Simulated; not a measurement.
# C3H6F2: single points with varied inputs

How do the results and run time of C3H6F2 respond when the settings are drawn wide?

Computed with an electronic-structure code, Gaussian basis. Level: the settings change from run to run.

### 1 The molecule

The geometry comes from an earlier relaxation with PBE0-D4 in a triple-zeta def2 set; it is a stationary point, not always the lowest conformer.

SMILES `FCCCF`, 11 atoms, charge 0, spin multiplicity 1.

Atoms are counted from 1 here; the program's logs count them from 0.

Bond lengths: F1–C2 1.386 Å, C2–C3 1.508 Å, C2–H6 1.093 Å, C2–H7 1.093 Å, C3–C4 1.508 Å, C3–H8 1.095 Å, C3–H9 1.095 Å, C4–F5 1.386 Å, C4–H10 1.093 Å, C4–H11 1.093 Å. Angles: F1–C2–C3 109.8°, F1–C2–H6 107.6°, F1–C2–H7 107.7°, C3–C2–H6 111.1°, C3–C2–H7 111.2°, H6–C2–H7 109.2°, C2–C3–C4 113.1°, C2–C3–H8 109.4°, C2–C3–H9 108.7°, C4–C3–H8 108.7°, C4–C3–H9 109.4°, H8–C3–H9 107.3°, C3–C4–F5 109.8°, C3–C4–H10 111.2°, C3–C4–H11 111.1°, F5–C4–H10 107.7°, F5–C4–H11 107.6°, H10–C4–H11 109.2°.

### 2 B3LYP5/ANO-RCC-VTZP

Set apart from the defaults: unrestricted orbitals, density fitting with def2-universal-jkfit, a point charge of 2.00 e beside it.

Contents of in.yaml:

```yaml
crystal:
  periodic: [false, false, false]
  atoms:
    - {symbol: F, position_ang: [-0.677263, 0.760756, -1.724400]}
    - {symbol: C, position_ang: [0.266101, 0.999773, -0.736842]}
    - {symbol: C, position_ang: [0.576061, -0.281549, -0.003824]}
    - {symbol: C, position_ang: [-0.609880, -0.837700, 0.744118]}
    - {symbol: F, position_ang: [-0.990531, 0.043170, 1.744874]}
    - {symbol: H, position_ang: [1.159308, 1.402349, -1.222291]}
    - {symbol: H, position_ang: [-0.145983, 1.752997, -0.060057]}
    - {symbol: H, position_ang: [0.925354, -1.033764, -0.718653]}
    - {symbol: H, position_ang: [1.394414, -0.095378, 0.699350]}
    - {symbol: H, position_ang: [-1.467288, -0.975521, 0.079998]}
    - {symbol: H, position_ang: [-0.364893, -1.792031, 1.218227]}
basis:
  gaussian: {orbitals: ANO-RCC-VTZP, fitting: {mean_field: def2-universal-jkfit}, point_charges: [{charge: 2.00, position_ang: [4.579, 0.902, -0.561]}]}
magnetization: {spin_polarized: true, initial_magnetization: 0}
hamiltonian: {xc: {name: B3LYP5}}
```

Started as:

```console
> dft run in.yaml --threads 4 --pin off --events-out ev --progress --plain --max-ram 10444MiB
```

Log:

```text
Functional definition: B3LYP5
  name "B3LYP5"
  cite "Stephens, Devlin, Chabalowski & Frisch, J. Phys. Chem. 98, 11623 (1994) doi:10.1021/j100096a001"
  cite "Becke, Phys. Rev. A 38, 3098 (1988) doi:10.1103/PhysRevA.38.3098"
  cite "Lee, Yang & Parr, Phys. Rev. B 37, 785 (1988) doi:10.1103/PhysRevB.37.785"
  cite "Vosko, Wilk & Nusair, Can. J. Phys. 58, 1200 (1980) doi:10.1139/p80-159"
  parameter a0 = 0.2
  parameter ax = 0.72
  parameter ac = 0.81
  exchange = (1 - a0 - ax)*slater_x + ax*b88_x + a0*exact_x
  correlation = (1 - ac)*vwn5_c + ac*lyp_c
487 factors; integrals over basis functions are off by at most 4.9e-1 eV
mean field evaluation 1: about -8642.2716 eV, gradient 3.8e1 eV
mean field evaluation 2: about -8637.4650 eV, gradient 4.7e1 eV
mean field evaluation 4: about -8648.5671 eV, gradient 1.2e0 eV
mean field evaluation 8: about -8648.5760 eV, gradient 2.5e-2 eV
mean field -8648.57603640 eV, -317.8293071225 hartree, gradient 4.0e-5 eV, S^2 0.000000; 0 other end points of the search recorded, 0 dependent functions left out
reference -8648.57637587 eV, -317.8293195978 hartree; 21, 21 occupied and 213, 213 virtual orbitals, 487 factors
Total energy: -8648.57637587 eV, -317.8293195978 hartree
Relativity: scalar
```

Run time: 4.8 s. Hardware: 4 threads of Arm Neoverse V2, shared host.

⟨S²⟩ 0.000.

### 3 PBE/cc-pVDZ

Options: D3(BJ) dispersion, the search for lower states set to off.

Changes to in.yaml since step 2:

```diff
@@ -15,4 +15,5 @@
 basis:
-  gaussian: {orbitals: ANO-RCC-VTZP, fitting: {mean_field: def2-universal-jkfit}, point_charges: [{charge: 2.00, position_ang: [4.579, 0.902, -0.561]}]}
-magnetization: {spin_polarized: true, initial_magnetization: 0}
-hamiltonian: {xc: {name: B3LYP5}}
+  gaussian: {orbitals: cc-pVDZ}
+hamiltonian: {xc: {name: PBE}, dispersion: d3bj}
+scf: {lower_state_search: off}
+output: {forces: true}
```

Same command.

Log:

```text
Functional definition: PBE
  name "PBE"
  cite "Perdew, Burke & Ernzerhof, Phys. Rev. Lett. 77, 3865 (1996) doi:10.1103/PhysRevLett.77.3865"
  parent pbe
  parameter kappa = 0.804
  parameter beta = 0.06672455060314922
  exchange = pbe_x(kappa = kappa, mu = beta*pi^2/3)
  correlation = pbe_c(beta = beta)
these checks for a lower state are left out or cut short: stability, starts, cluster_reference, orbital_swaps, neighbouring_geometries, increment
1160 factors; their error is unknown
mean field evaluation 1: about -8626.6384 eV, gradient 5.1e1 eV
mean field evaluation 2: about -8621.1788 eV, gradient 6.8e1 eV
mean field evaluation 4: about -8633.0056 eV, gradient 4.2e0 eV
mean field evaluation 8: about -8633.0353 eV, gradient 5.0e-2 eV
mean field evaluation 16: about -8632.9866 eV, gradient 3.9e-5 eV
mean field -8632.98662690 eV, -317.2564068902 hartree, gradient 1.1e-6 eV, S^2 0.000000; 0 other end points of the search recorded, 0 dependent functions left out
the calculation of the forces begins
reference -8632.98665266 eV, -317.2564078366 hartree; 21, 21 occupied and 79, 79 virtual orbitals, 1160 factors
Total energy: -8633.16365077 eV, -317.2629123972 hartree
Atom 0 at    -0.677263     0.760756    -1.724400 Å, force    -0.511989    -0.158558    -0.481345 eV/Å
Atom 1 at     0.266101     0.999773    -0.736842 Å, force     0.033590    -0.195745    -0.006330 eV/Å
Atom 2 at     0.576061    -0.281549    -0.003824 Å, force    -0.192800     0.093443     0.001911 eV/Å
Atom 3 at    -0.609880    -0.837700     0.744118 Å, force     0.174555     0.094906     0.004297 eV/Å
Atom 4 at    -0.990531     0.043170     1.744874 Å, force    -0.184837     0.496340     0.488274 eV/Å
Atom 5 at     1.159308     1.402349    -1.222291 Å, force     0.537761     0.246205    -0.199645 eV/Å
Atom 6 at    -0.145983     1.752997    -0.060057 Å, force    -0.179410     0.386419     0.460878 eV/Å
Atom 7 at     0.925354    -1.033764    -0.718653 Å, force     0.196764    -0.353446    -0.368975 eV/Å
Atom 8 at     1.394414    -0.095378     0.699350 Å, force     0.405232     0.061598     0.362960 eV/Å
Atom 9 at    -1.467288    -0.975521     0.079998 Å, force    -0.421866    -0.094929    -0.454878 eV/Å
Atom 10 at    -0.364893    -1.792031     1.218227 Å, force     0.143001    -0.576233     0.192854 eV/Å
Dipole moment:     0.322879    -0.156525    -0.003219 e Å
Checks for a lower state left out: stability, starts, cluster_reference, orbital_swaps, neighbouring_geometries, increment
```

Wall time 0.6 s (4 threads of Arm Neoverse V2, shared host).

Largest force 0.720 eV/Å, dipole 1.72 D.

### 4 PBE0/cc-pVTZ

This run has density fitting with def2-universal-jkfit, finite nuclei.

Changes to in.yaml since step 3:

```diff
@@ -15,5 +15,4 @@
 basis:
-  gaussian: {orbitals: cc-pVDZ}
-hamiltonian: {xc: {name: PBE}, dispersion: d3bj}
-scf: {lower_state_search: off}
+  gaussian: {orbitals: cc-pVTZ, fitting: {mean_field: def2-universal-jkfit}, nuclear_model: gaussian}
+hamiltonian: {xc: {name: PBE0}}
 output: {forces: true}
```

Launched as before.

Log:

```text
Functional definition: PBE0
  name "PBE0"
  cite "Adamo & Barone, J. Chem. Phys. 110, 6158 (1999) doi:10.1063/1.478522"
  cite "Perdew, Burke & Ernzerhof, Phys. Rev. Lett. 77, 3865 (1996) doi:10.1103/PhysRevLett.77.3865"
  parent pbe
  parameter a = 0.25
  parameter kappa = 0.804
  parameter beta = 0.06672455060314922
  exchange = (1 - a)*pbe_x(kappa = kappa, mu = beta*pi^2/3) + a*exact_x
  correlation = pbe_c(beta = beta)
487 factors; integrals over basis functions are off by at most 9.2e-1 eV
mean field evaluation 1: about -8632.0777 eV, gradient 4.7e1 eV
mean field evaluation 2: about -8631.7648 eV, gradient 4.7e1 eV
mean field evaluation 4: about -8636.6510 eV, gradient 8.3e-1 eV
mean field evaluation 8: about -8636.6564 eV, gradient 1.5e-2 eV
mean field -8636.65642858 eV, -317.3912696142 hartree, gradient 1.5e-5 eV, S^2 0.000000; 0 other end points of the search recorded, 0 dependent functions left out
the calculation of the forces begins
reference -8636.65645254 eV, -317.3912704949 hartree; 21, 21 occupied and 213, 213 virtual orbitals, 487 factors
Total energy: -8636.65645254 eV, -317.3912704949 hartree
Atom 0 at    -0.677263     0.760756    -1.724400 Å, force     0.021129    -0.001335     0.022790 eV/Å
Atom 1 at     0.266101     0.999773    -0.736842 Å, force    -0.024614     0.024096    -0.045236 eV/Å
Atom 2 at     0.576061    -0.281549    -0.003824 Å, force     0.034332    -0.016666    -0.000362 eV/Å
Atom 3 at    -0.609880    -0.837700     0.744118 Å, force    -0.033435     0.004110     0.045867 eV/Å
Atom 4 at    -0.990531     0.043170     1.744874 Å, force     0.013763    -0.015603    -0.023153 eV/Å
Atom 5 at     1.159308     1.402349    -1.222291 Å, force    -0.018124    -0.004898     0.019688 eV/Å
Atom 6 at    -0.145983     1.752997    -0.060057 Å, force     0.013912    -0.024625    -0.006109 eV/Å
Atom 7 at     0.925354    -1.033764    -0.718653 Å, force    -0.005411     0.023325     0.014208 eV/Å
Atom 8 at     1.394414    -0.095378     0.699350 Å, force    -0.021930    -0.010087    -0.013939 eV/Å
Atom 9 at    -1.467288    -0.975521     0.079998 Å, force     0.028067     0.004291     0.005689 eV/Å
Atom 10 at    -0.364893    -1.792031     1.218227 Å, force    -0.007688     0.017393    -0.019441 eV/Å
Dipole moment:     0.369276    -0.179017    -0.003682 e Å
```

It took 1.6 s on 4 threads of Arm Neoverse V2, shared host.

Largest force 0.057 eV/Å, dipole 1.97 D.

### 5 B3LYP/def2-mTZVPP

Set apart from the defaults: a grid of angular degree 11, D3(BJ) with three-body dispersion, high accuracy.

Changes to in.yaml since step 4:

```diff
@@ -15,4 +15,5 @@
 basis:
-  gaussian: {orbitals: cc-pVTZ, fitting: {mean_field: def2-universal-jkfit}, nuclear_model: gaussian}
-hamiltonian: {xc: {name: PBE0}}
+  gaussian: {orbitals: def2-mTZVPP, final_grid: {core_spheres: 5, valence_spheres: 4, degree: 11}}
+hamiltonian: {xc: {name: B3LYP}, dispersion: d3bjatm}
+accuracy: high
 output: {forces: true}
```

The command is unchanged.

Log:

```text
Functional definition: B3LYP
  name "B3LYP"
  cite "Stephens, Devlin, Chabalowski & Frisch, J. Phys. Chem. 98, 11623 (1994) doi:10.1021/j100096a001"
  cite "Becke, Phys. Rev. A 38, 3098 (1988) doi:10.1103/PhysRevA.38.3098"
  cite "Lee, Yang & Parr, Phys. Rev. B 37, 785 (1988) doi:10.1103/PhysRevB.37.785"
  cite "Vosko, Wilk & Nusair, Can. J. Phys. 58, 1200 (1980) doi:10.1139/p80-159"
  parameter a0 = 0.2
  parameter ax = 0.72
  parameter ac = 0.81
  exchange = (1 - a0 - ax)*slater_x + ax*b88_x + a0*exact_x
  correlation = (1 - ac)*vwn_rpa_c + ac*lyp_c
3005 factors; integrals over basis functions are off by at most 4.3e-9 eV
mean field evaluation 1: about -8640.0504 eV, gradient 5.4e1 eV
mean field evaluation 2: about -8638.1201 eV, gradient 6.2e1 eV
mean field evaluation 4: about -8645.9036 eV, gradient 2.4e0 eV
mean field evaluation 8: about -8646.1903 eV, gradient 1.2e-1 eV
mean field evaluation 16: about -8646.1903 eV, gradient 8.6e-5 eV
mean field -8646.19028953 eV, -317.7416325421 hartree, gradient 9.2e-8 eV, S^2 0.000000; 0 other end points of the search recorded, 0 dependent functions left out
the calculation of the forces begins
reference -8646.19032158 eV, -317.7416337197 hartree; 21, 21 occupied and 114, 114 virtual orbitals, 3005 factors
Total energy: -8646.48306864 eV, -317.7523919758 hartree
Atom 0 at    -0.677263     0.760756    -1.724400 Å, force    -0.353757     0.007846    -0.291150 eV/Å
Atom 1 at     0.266101     0.999773    -0.736842 Å, force     0.609887     0.252348     0.538837 eV/Å
Atom 2 at     0.576061    -0.281549    -0.003824 Å, force    -0.222846     0.108016     0.002196 eV/Å
Atom 3 at    -0.609880    -0.837700     0.744118 Å, force     0.170885    -0.630798    -0.546548 eV/Å
Atom 4 at    -0.990531     0.043170     1.744874 Å, force    -0.220531     0.270537     0.296845 eV/Å
Atom 5 at     1.159308     1.402349    -1.222291 Å, force    -0.137734    -0.073159    -0.071794 eV/Å
Atom 6 at    -0.145983     1.752997    -0.060057 Å, force     0.025558     0.132742    -0.138479 eV/Å
Atom 7 at     0.925354    -1.033764    -0.718653 Å, force     0.092855    -0.116632     0.033130 eV/Å
Atom 8 at     1.394414    -0.095378     0.699350 Å, force     0.148477    -0.000391    -0.035536 eV/Å
Atom 9 at    -1.467288    -0.975521     0.079998 Å, force    -0.086100    -0.103369     0.139083 eV/Å
Atom 10 at    -0.364893    -1.792031     1.218227 Å, force    -0.026694     0.152862     0.073416 eV/Å
Dipole moment:     0.392352    -0.190204    -0.003912 e Å
```

Run time: 3.3 s. Hardware: 4 threads of Arm Neoverse V2, shared host; peak memory 0.57 GiB.

Largest force 0.852 eV/Å, dipole 2.09 D.

### 6 PBE-QIDH/def2-TZVPD

This run has a grid of angular degree 47, finite nuclei, a point charge of 0.50 e beside it, relativity set to none.

Changes to in.yaml since step 5:

```diff
@@ -15,5 +15,4 @@
 basis:
-  gaussian: {orbitals: def2-mTZVPP, final_grid: {core_spheres: 5, valence_spheres: 4, degree: 11}}
-hamiltonian: {xc: {name: B3LYP}, dispersion: d3bjatm}
-accuracy: high
+  gaussian: {orbitals: def2-TZVPD, final_grid: {core_spheres: 20, valence_spheres: 16, degree: 47}, nuclear_model: gaussian, point_charges: [{charge: 0.50, position_ang: [4.190, -0.543, -0.521]}]}
+hamiltonian: {xc: {name: PBE-QIDH}, pseudopotentials: {relativity: none}}
 output: {forces: true}
```

Same command.

Log:

```text
Functional definition: PBE-QIDH
  name "PBE-QIDH"
  cite "Brémond, Sancho-García, Pérez-Jiménez & Adamo, J. Chem. Phys. 141, 031101 (2014) doi:10.1063/1.4890314"
  cite "Perdew, Burke & Ernzerhof, Phys. Rev. Lett. 77, 3865 (1996) doi:10.1103/PhysRevLett.77.3865"
  parameter a = 3^(-1/3)
  parameter c = 1/3
  exchange = (1 - a)*pbe_x + a*exact_x
  correlation = (1 - c)*pbe_c + c*(mp2_os + mp2_ss)
1689 factors; integrals over basis functions are off by at most 6.2e-4 eV
mean field evaluation 1: about -8623.1082 eV, gradient 3.5e1 eV
mean field evaluation 2: about -8623.1517 eV, gradient 3.5e1 eV
mean field evaluation 4: about -8625.6570 eV, gradient 3.2e0 eV
mean field evaluation 8: about -8625.6794 eV, gradient 4.8e-2 eV
mean field evaluation 16: about -8625.6794 eV, gradient 1.8e-5 eV
mean field -8625.67941624 eV, -316.9878718513 hartree, gradient 3.6e-6 eV, S^2 0.000000; 0 other end points of the search recorded, 0 dependent functions left out
5 core orbitals not correlated: weight in the atoms' cores, before any rotation towards them, 1.000 or more for the frozen orbitals, at most 0.000 for the correlated occupied ones
reference -8625.67943240 eV, -316.9878724451 hartree; 16, 16 occupied and 224, 224 virtual orbitals, 1689 factors
second order -30.48973381 eV of doubles, -0.00000000 eV of singles
the calculation of the forces begins
Total energy: -8635.84267700 eV, -317.3613647955 hartree
Atom 0 at    -0.677263     0.760756    -1.724400 Å, force     0.337221     0.012846     0.305650 eV/Å
Atom 1 at     0.266101     0.999773    -0.736842 Å, force    -0.213538     0.073260    -0.118626 eV/Å
Atom 2 at     0.576061    -0.281549    -0.003824 Å, force     0.037801    -0.002947    -0.069184 eV/Å
Atom 3 at    -0.609880    -0.837700     0.744118 Å, force    -0.158094    -0.019424     0.180625 eV/Å
Atom 4 at    -0.990531     0.043170     1.744874 Å, force     0.185030    -0.194614    -0.302268 eV/Å
Atom 5 at     1.159308     1.402349    -1.222291 Å, force    -0.143766    -0.006930     0.022117 eV/Å
Atom 6 at    -0.145983     1.752997    -0.060057 Å, force     0.074918    -0.129879    -0.115173 eV/Å
Atom 7 at     0.925354    -1.033764    -0.718653 Å, force    -0.121456     0.037000     0.029916 eV/Å
Atom 8 at     1.394414    -0.095378     0.699350 Å, force    -0.116253     0.038552     0.036164 eV/Å
Atom 9 at    -1.467288    -0.975521     0.079998 Å, force     0.163010     0.039361     0.098552 eV/Å
Atom 10 at    -0.364893    -1.792031     1.218227 Å, force    -0.052708     0.159089    -0.065874 eV/Å
Dipole moment:     0.241400    -0.173082     0.013554 e Å
```

Wall time 20 s (4 threads of Arm Neoverse V2, shared host); peak memory 0.9 GiB.

Largest force 0.455 eV/Å, dipole 1.43 D.

### 7 B3LYP5/6-31G*

Set apart from the defaults: multiplicity 3, restricted open-shell orbitals.

Changes to in.yaml since step 6:

```diff
@@ -15,4 +15,5 @@
 basis:
-  gaussian: {orbitals: def2-TZVPD, final_grid: {core_spheres: 20, valence_spheres: 16, degree: 47}, nuclear_model: gaussian, point_charges: [{charge: 0.50, position_ang: [4.190, -0.543, -0.521]}]}
-hamiltonian: {xc: {name: PBE-QIDH}, pseudopotentials: {relativity: none}}
+  gaussian: {orbitals: "6-31G*"}
+magnetization: {spin_polarized: false, initial_magnetization: 2}
+hamiltonian: {xc: {name: B3LYP5}}
 output: {forces: true}
```

The command is unchanged.

Log:

```text
Functional definition: B3LYP5
  name "B3LYP5"
  cite "Stephens, Devlin, Chabalowski & Frisch, J. Phys. Chem. 98, 11623 (1994) doi:10.1021/j100096a001"
  cite "Becke, Phys. Rev. A 38, 3098 (1988) doi:10.1103/PhysRevA.38.3098"
  cite "Lee, Yang & Parr, Phys. Rev. B 37, 785 (1988) doi:10.1103/PhysRevB.37.785"
  cite "Vosko, Wilk & Nusair, Can. J. Phys. 58, 1200 (1980) doi:10.1139/p80-159"
  parameter a0 = 0.2
  parameter ax = 0.72
  parameter ac = 0.81
  exchange = (1 - a0 - ax)*slater_x + ax*b88_x + a0*exact_x
  correlation = (1 - ac)*vwn5_c + ac*lyp_c
882 factors; integrals over basis functions are off by at most 5.0e-4 eV
mean field evaluation 1: about -8623.9145 eV, gradient 4.0e1 eV
mean field evaluation 2: about -8624.2039 eV, gradient 4.0e1 eV
mean field evaluation 4: about -8627.3504 eV, gradient 2.1e1 eV
mean field evaluation 8: about -8628.2356 eV, gradient 4.3e-1 eV
mean field evaluation 16: about -8628.2453 eV, gradient 4.0e-2 eV
mean field evaluation 32: about -8628.3184 eV, gradient 3.0e-1 eV
mean field evaluation 64: about -8628.2984 eV, gradient 2.6e-1 eV
mean field evaluation 96: about -8628.2453 eV, gradient 1.9e-2 eV
mean field -8628.34390975 eV, -317.0857901819 hartree, gradient 5.1e-7 eV, S^2 2.000000; 9 other end points of the search recorded, 0 dependent functions left out
the calculation of the forces begins
reference -8628.34411719 eV, -317.0857978052 hartree; 22, 20 occupied and 65, 67 virtual orbitals, 882 factors
Total energy: -8628.34411719 eV, -317.0857978052 hartree
Atom 0 at    -0.677263     0.760756    -1.724400 Å, force    -0.409571     0.169712    -1.474190 eV/Å
Atom 1 at     0.266101     0.999773    -0.736842 Å, force    -1.957607     0.717281     3.151406 eV/Å
Atom 2 at     0.576061    -0.281549    -0.003824 Å, force     1.213884    -0.588569    -0.012016 eV/Å
Atom 3 at    -0.609880    -0.837700     0.744118 Å, force    -1.826203     1.117153    -3.114110 eV/Å
Atom 4 at    -0.990531     0.043170     1.744874 Å, force    -0.363152     0.204939     1.482122 eV/Å
Atom 5 at     1.159308     1.402349    -1.222291 Å, force     1.612551    -0.260776    -1.714961 eV/Å
Atom 6 at    -0.145983     1.752997    -0.060057 Å, force    -0.108901     0.009654    -0.000641 eV/Å
Atom 7 at     0.925354    -1.033764    -0.718653 Å, force     0.220384    -0.406583    -0.429548 eV/Å
Atom 8 at     1.394414    -0.095378     0.699350 Å, force     0.462536     0.075516     0.422682 eV/Å
Atom 9 at    -1.467288    -0.975521     0.079998 Å, force    -0.075025     0.079484     0.002514 eV/Å
Atom 10 at    -0.364893    -1.792031     1.218227 Å, force     1.231105    -1.117810     1.686741 eV/Å
Dipole moment:     0.206544    -0.100121    -0.002057 e Å
```

It took 12 s on 4 threads of Arm Neoverse V2, shared host.

Largest force 3.779 eV/Å, dipole 1.10 D.

### 8 SPW92/6-31G*

Options: a point charge of -1.00 e beside it, high accuracy.

Changes to in.yaml since step 7:

```diff
@@ -15,5 +15,4 @@
 basis:
-  gaussian: {orbitals: "6-31G*"}
-magnetization: {spin_polarized: false, initial_magnetization: 2}
-hamiltonian: {xc: {name: B3LYP5}}
-output: {forces: true}
+  gaussian: {orbitals: "6-31G*", point_charges: [{charge: -1.00, position_ang: [6.016, -0.575, 0.620]}]}
+hamiltonian: {xc: {name: SPW92}}
+accuracy: high
```

Same command.

Log:

```text
Functional definition: SPW92
  name "SPW92"
  cite "Dirac, Proc. Camb. Phil. Soc. 26, 376 (1930) doi:10.1017/S0305004100016108"
  cite "Slater, Phys. Rev. 81, 385 (1951) doi:10.1103/PhysRev.81.385"
  cite "Perdew & Wang, Phys. Rev. B 45, 13244 (1992) doi:10.1103/PhysRevB.45.13244"
  exchange = slater_x
  correlation = pw_c
2066 factors; integrals over basis functions are off by at most 2.7e-9 eV
mean field evaluation 1: about -8571.1825 eV, gradient 5.1e1 eV
mean field evaluation 2: about -8566.5931 eV, gradient 6.7e1 eV
mean field evaluation 4: about -8577.1667 eV, gradient 3.7e0 eV
mean field evaluation 8: about -8577.1793 eV, gradient 4.7e-2 eV
mean field evaluation 16: about -8577.1793 eV, gradient 1.8e-6 eV
mean field -8577.17933777 eV, -315.2055268422 hartree, gradient 5.8e-8 eV, S^2 0.000000; 0 other end points of the search recorded, 0 dependent functions left out
reference -8577.17933985 eV, -315.2055269183 hartree; 21, 21 occupied and 66, 66 virtual orbitals, 2066 factors
Total energy: -8577.17933985 eV, -315.2055269183 hartree
```

It took 1.1 s on 4 threads of Arm Neoverse V2, shared host.

(Continued in part 2 of 2.)
